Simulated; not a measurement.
In the unnamed program at the LDA level (PAW), SnS in the orthorhombic phase (Pnma; Sn on 4c, S on 4c) relaxes to a = 10.987 Å, b = 3.953 Å, c = 4.187 Å. Against the elements it lies at -0.50 eV/atom, with no fitted shifts.

It is gapped at this level: 0.51 eV (indirect). HSE06 on the same cell gives 0.83 eV. Gap from LDA with spin–orbit coupling: 0.48 eV. Electrons at the band edge weigh 0.072, 0.17, 3.2 mₑ (principal values). The hole mass is 0.13, 0.13, 1.6 mₑ (principal values).

The bulk modulus is 42.5 GPa. The elastic constants imply a Debye temperature near 258 K. Bader charges are Sn +0.92, S -0.92 e.

Measured, for comparison: gap (eV) 1.08 [compiled measured gap; temperature not stated; as given in Manish Kothakonda, Aaron D. Kaplan, Eric B. Isaacs et al., ACS Materials Au (2022), arXiv:2208.02841] against 0.51 (0.48 with spin–orbit coupling); HSE06 0.83. The calculation is for a static lattice.

Symmetry was held in the LDA relaxation. A crystal of weakly bound layers computed without a dispersion correction: the cell and the soft elastic constants depend strongly on that. The references are the lowest solids computed at this level, not always the standard phases. Scalar-relativistic: spin–orbit coupling is off unless named, which matters more the heavier the elements.

Potentials: the later of the program's two PAW sets.
